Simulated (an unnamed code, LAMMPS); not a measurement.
## How well does each level of theory give the bulk modulus B0 of fcc Ca?

Reference value: 18.6 GPa (measured, corrected for temperature and zero-point phonon effects, our sources range from 15.9 to 18.7; as tabulated in Levämäki et al. (2014), arXiv:1402.3671).

**Question.** What do Lennard-Jones kanhaiya2021, LDA, PBE, PBE-D3(BJ), r²SCAN give, and how far is each from the reference?

**Answer.** 
| level (code) | value (GPa) | cell (Å³/atom) | error (%) |
|---|---|---|---|
| Lennard-Jones kanhaiya2021 (LAMMPS) | 36.9 | 42.53 | +98 |
| LDA (unnamed code) | 19.1 | 38.01 | +2.7 |
| PBE (unnamed code) | 17.4 | 42.20 | -6.5 |
| PBE-D3(BJ) (unnamed code) | 18.3 | 40.15 | -1.6 |
| r²SCAN (unnamed code) | 17.9 | 43.15 | -3.8 |

Leaving aside Lennard-Jones kanhaiya2021 (fitted to the metal's density and (111) surface energy, not to B0, and far off here): Any of these levels can be the nearest once the reference is moved by up to 14.8 % (a margin picked here for doubts on the reference and the settings) and values within 1.7 % count as equal.

Each level is taken at its own relaxed cell. Cutoffs differ between the levels. The unnamed code's density-functional and Hartree–Fock values are scalar-relativistic unless marked +SOC, with PAW data made under PBE.

Empirical potentials (Lennard-Jones kanhaiya2021) are fitted to chosen data: where that held the value shown, agreement is built in, and what lay outside the fit can be far off.

Differences are worked out from the printed values.

The unnamed code is a program for electronic structure.
